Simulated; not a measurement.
# AlN (triplet): correlated methods under varied settings at distance Al1–N2 = 1.584 Å

Aim: run AlN (triplet) at one geometry under a spread of methods and options, and see what each costs and gives.

Program: an electronic-structure code, Gaussian basis. Level of theory: the settings change from run to run. These are calculated values, not measurements.

19 further runs of the same task are left out: 2 for a known fault of the program, 11 that didn't finish, 6 set aside as unsound or not needed.

**1. What is computed**

The geometry derives from a PBE0/def2-TZVP stationary point (not a proven minimum). One bond is set to the value named and the two fragments are kept rigid.

2 atoms, charge 0, spin multiplicity 3.

Atoms are counted from 1 here; the program's logs count them from 0.

Bond lengths: Al1–N2 1.584 Å.

**2. NEVPT4(SD)(4,4)/6-31G**

File in.yaml:

```yaml
crystal:
  periodic: [false, false, false]
  atoms:
    - {symbol: Al, position_ang: [0.000000, 0.000000, 0.000000]}
    - {symbol: N, position_ang: [0.000000, 0.000000, 1.584000]}
basis:
  gaussian: {orbitals: 6-31G}
magnetization: {spin_polarized: false, initial_magnetization: 2}
correlation: {method: fic_nevpt4_sd, electrons: outside_noble_gas, active_space: {window: {electrons: 4, orbitals: 4}}}
accuracy: high
```

Run with:

```sh
$ dft run in.yaml --threads 1 --pin off --events-out ev --progress --plain --max-ram 2393MiB
```

The log of the run:

```text
Functional definition: HF
  name "HF"
  cite "Fock, Z. Phys. 61, 126 (1930) doi:10.1007/BF01340294"
  parent pbe
  exchange = exact_x
  correlation = 0
475 factors; integrals over basis functions are off by at most 3.6e-9 eV
mean field evaluation 1: about -8056.2028 eV, gradient 2.5e1 eV
mean field evaluation 2: about -8056.2390 eV, gradient 2.5e1 eV
mean field evaluation 4: about -8058.7298 eV, gradient 2.8e0 eV
mean field evaluation 8: about -8059.2564 eV, gradient 2.2e0 eV
mean field evaluation 16: about -8059.5128 eV, gradient 9.8e-2 eV
mean field evaluation 32: about -8054.1016 eV, gradient 6.2e-1 eV
mean field evaluation 64: about -8059.5126 eV, gradient 2.1e-1 eV
mean field evaluation 96: about -8058.5418 eV, gradient 4.3e0 eV
mean field evaluation 128: about -8052.4085 eV, gradient 3.4e1 eV
mean field evaluation 160: about -8057.8328 eV, gradient 6.4e-3 eV
mean field evaluation 192: about -8059.4854 eV, gradient 8.4e-1 eV
mean field evaluation 224: about -8058.9213 eV, gradient 1.7e0 eV
mean field -8059.51288445 eV, -296.1816355694 hartree, gradient 4.1e-8 eV, S^2 2.000000; 17 other end points of the search recorded, 0 dependent functions left out
reference -8059.51288445 eV, -296.1816355694 hartree; 11, 9 occupied and 11, 13 virtual orbitals, 475 factors
state -8059.94496221 eV, -296.1975141343 hartree
state -8059.94496221 eV, -296.1975141343 hartree; corrected -8062.56794453 eV, -296.2939069568 hartree
Total energy: -8062.56794453 eV, -296.2939069568 hartree
```

It took 1.4 s on 1 thread of Arm Neoverse V1, shared host.

From the report: 16 determinants; active occupations 1.93, 1.01, 0.99, 0.07.

**3. NEVPT2(2,5)/6-31G**

File in.yaml:

```yaml
crystal:
  periodic: [false, false, false]
  atoms:
    - {symbol: Al, position_ang: [0.000000, 0.000000, 0.000000]}
    - {symbol: N, position_ang: [0.000000, 0.000000, 1.584000]}
basis:
  gaussian: {orbitals: 6-31G}
magnetization: {spin_polarized: false, initial_magnetization: 2}
correlation: {method: sc_nevpt2, electrons: all, active_space: {window: {electrons: 2, orbitals: 5}}}
```

The command is unchanged.

The log of the run:

```text
Functional definition: HF
  name "HF"
  cite "Fock, Z. Phys. 61, 126 (1930) doi:10.1007/BF01340294"
  parent pbe
  exchange = exact_x
  correlation = 0
273 factors; integrals over basis functions are off by at most 1.1e-4 eV
mean field evaluation 1: about -8056.2199 eV, gradient 2.5e1 eV
mean field evaluation 2: about -8056.2477 eV, gradient 2.5e1 eV
mean field evaluation 4: about -8058.7311 eV, gradient 2.8e0 eV
mean field evaluation 8: about -8059.2428 eV, gradient 2.2e0 eV
mean field evaluation 16: about -8059.5128 eV, gradient 1.0e-3 eV
mean field evaluation 32: about -8054.1130 eV, gradient 1.9e-5 eV
mean field evaluation 64: about -8054.4936 eV, gradient 1.0e0 eV
mean field evaluation 96: about -8059.5143 eV, gradient 4.1e-1 eV
mean field evaluation 128: about -8059.4520 eV, gradient 7.1e-1 eV
mean field evaluation 160: about -8059.5101 eV, gradient 1.3e-1 eV
mean field evaluation 192: about -8059.0127 eV, gradient 2.1e0 eV
mean field -8059.51280938 eV, -296.1816328105 hartree, gradient 1.2e-6 eV, S^2 2.000000; 16 other end points of the search recorded, 0 dependent functions left out
reference -8059.51280938 eV, -296.1816328105 hartree; 11, 9 occupied and 11, 13 virtual orbitals, 273 factors
state -8059.63809805 eV, -296.1862370844 hartree
state -8059.63809805 eV, -296.1862370844 hartree; corrected -8061.95609277 eV, -296.2714218190 hartree
WARN: 1 active orbitals are nearly empty or full. The corrections depend on them more than the energy does, and are more stable in an active space without them
Total energy: -8061.95609277 eV, -296.2714218190 hartree
```

Run time: 1.1 s. Hardware: 1 thread of Arm Neoverse V1, shared host.

From the report: 8 determinants; active occupations 1.00, 1.00, 0.00, 0.00, 0.00. The report marks this result as in doubt.

**4. CCSDT(Q)/B on UHF/cc-pVDZ**

File in.yaml:

```yaml
crystal:
  periodic: [false, false, false]
  atoms:
    - {symbol: Al, position_ang: [0.000000, 0.000000, 0.000000]}
    - {symbol: N, position_ang: [0.000000, 0.000000, 1.584000]}
basis:
  gaussian: {orbitals: cc-pVDZ}
magnetization: {spin_polarized: true, initial_magnetization: 2}
correlation: {method: ccsdt_q_b, electrons: valence}
```

The command is unchanged.

The log of the run:

```text
Functional definition: HF
  name "HF"
  cite "Fock, Z. Phys. 61, 126 (1930) doi:10.1007/BF01340294"
  parent pbe
  exchange = exact_x
  correlation = 0
578 factors; integrals over basis functions are off by at most 7.3e-8 eV
mean field evaluation 1: about -8058.2558 eV, gradient 1.9e1 eV
mean field evaluation 2: about -8058.2597 eV, gradient 1.9e1 eV
mean field evaluation 4: about -8060.7340 eV, gradient 2.1e0 eV
mean field evaluation 8: about -8061.0458 eV, gradient 2.8e-1 eV
mean field evaluation 16: about -8061.0669 eV, gradient 6.5e-1 eV
mean field evaluation 32: about -8060.9936 eV, gradient 7.3e-1 eV
mean field evaluation 64: about -8061.0509 eV, gradient 1.1e-3 eV
mean field evaluation 96: about -8061.1130 eV, gradient 1.1e-1 eV
mean field evaluation 128: about -8061.0465 eV, gradient 1.3e-1 eV
mean field evaluation 160: about -8060.9846 eV, gradient 7.5e-1 eV
mean field evaluation 192: about -8061.1131 eV, gradient 4.2e-2 eV
mean field evaluation 224: about -8058.5762 eV, gradient 5.5e0 eV
mean field evaluation 256: about -8056.2455 eV, gradient 1.3e1 eV
mean field evaluation 288: about -8059.3664 eV, gradient 3.3e-2 eV
mean field evaluation 320: about -8060.8431 eV, gradient 2.4e0 eV
mean field evaluation 352: about -8058.0880 eV, gradient 6.8e-3 eV
mean field evaluation 384: about -8055.5556 eV, gradient 9.0e-4 eV
mean field evaluation 416: about -8056.8835 eV, gradient 3.7e-1 eV
mean field evaluation 448: about -8057.7641 eV, gradient 5.7e0 eV
mean field evaluation 480: about -8060.1169 eV, gradient 1.1e1 eV
mean field evaluation 512: about -8060.9249 eV, gradient 5.8e-4 eV
mean field evaluation 544: about -8057.4237 eV, gradient 1.1e1 eV
mean field evaluation 576: about -8057.1612 eV, gradient 2.1e-2 eV
mean field evaluation 608: about -8060.8308 eV, gradient 2.6e0 eV
mean field evaluation 640: about -8061.0184 eV, gradient 6.5e-1 eV
mean field evaluation 672: about -8057.8497 eV, gradient 2.0e-3 eV
mean field evaluation 704: about -8059.3616 eV, gradient 2.6e-2 eV
mean field -8061.11332863 eV, -296.2404508084 hartree, gradient 2.2e-6 eV, S^2 2.171489; 18 other end points of the search recorded, 0 dependent functions left out
determinant -8061.11332863 eV, -296.2404508084 hartree, with singles and doubles -8065.84290103 eV, -296.4142593880 hartree
determinant -8061.05088484 eV, -296.2381560414 hartree, with singles and doubles -8066.03003468 eV, -296.4211364229 hartree
determinant -8060.92489244 eV, -296.2335259061 hartree, with singles and doubles -8065.40751964 eV, -296.3982594174 hartree
determinant -8059.36677749 eV, -296.1762662377 hartree, with singles and doubles -8064.60923630 eV, -296.3689230456 hartree
determinant -8058.08800301 eV, -296.1292721424 hartree, with singles and doubles -8061.88764107 eV, -296.2689062656 hartree
determinant -8057.84969706 eV, -296.1205145603 hartree, with singles and doubles -8062.09130545 eV, -296.2763907934 hartree
determinant -8061.11332863 eV, -296.2404508084 hartree, with singles and doubles -8065.99105530 eV, -296.4197039570 hartree
determinant -8061.05088484 eV, -296.2381560414 hartree, with singles and doubles -8066.03923809 eV, -296.4214746422 hartree
6 core orbitals not correlated: weight in the atoms' cores, before any rotation towards them, 1.000 or more for the frozen orbitals, at most 0.000 for the correlated occupied ones
reference -8061.05088484 eV, -296.2381560414 hartree; 5, 3 occupied and 21, 23 virtual orbitals, 578 factors
second order -4.01976522 eV of doubles, -0.00000000 eV of singles
cycle   1  -4.50978133 eV  change   -4.9e-1 eV  update   9.9e-2
cycle   2  -4.86926220 eV  change   -3.6e-1 eV  update   5.1e-2
cycle   3  -5.06072262 eV  change   -1.9e-1 eV  update   4.3e-2
cycle   4  -5.10657226 eV  change   -4.6e-2 eV  update   2.9e-2
cycle   5  -5.17076065 eV  change   -6.4e-2 eV  update   2.2e-2
cycle   6  -5.21733615 eV  change   -4.7e-2 eV  update   1.1e-2
cycle   7  -5.20761958 eV  change    9.7e-3 eV  update   3.8e-3
cycle   8  -5.21617397 eV  change   -8.6e-3 eV  update   2.2e-3
cycle   9  -5.21704133 eV  change   -8.7e-4 eV  update   1.1e-3
cycle  10  -5.21565935 eV  change    1.4e-3 eV  update   5.9e-4
cycle  11  -5.21658995 eV  change   -9.3e-4 eV  update   3.3e-4
cycle  12  -5.21670672 eV  change   -1.2e-4 eV  update   1.8e-4
cycle  13  -5.21688197 eV  change   -1.8e-4 eV  update   9.2e-5
cycle  14  -5.21691985 eV  change   -3.8e-5 eV  update   5.3e-5
cycle  15  -5.21688748 eV  change    3.2e-5 eV  update   3.1e-5
cycle  16  -5.21688252 eV  change    5.0e-6 eV  update   1.6e-5
cycle  17  -5.21689226 eV  change   -9.7e-6 eV  update   1.0e-5
cycle  18  -5.21689590 eV  change   -3.6e-6 eV  update   6.3e-6
cycle  19  -5.21689762 eV  change   -1.7e-6 eV  update   3.5e-6
cycle  20  -5.21689536 eV  change    2.3e-6 eV  update   2.2e-6
cycle  21  -5.21689329 eV  change    2.1e-6 eV  update   1.5e-6
cycle  22  -5.21689362 eV  change   -3.3e-7 eV  update   1.0e-6
cycle  23  -5.21689455 eV  change   -9.3e-7 eV  update   6.5e-7
cycle  24  -5.21689593 eV  change   -1.4e-6 eV  update   4.6e-7
cycle  25  -5.21689689 eV  change   -9.5e-7 eV  update   2.8e-7
cycle  26  -5.21689717 eV  change   -2.8e-7 eV  update   1.6e-7
perturbative correction -0.02539463 eV, -0.0009332355 hartree
Total energy: -8066.29317664 eV, -296.4308067118 hartree
```

Run time: 8.5 s. Hardware: 1 thread of Arm Neoverse V1, shared host.

From the report: ⟨S²⟩ of the determinant 2.041 (pure triplet: 2.00); correlation -5.2423 eV; T1 0.082; largest double amplitude 0.12.

(Part 1 of 2 ends here.)
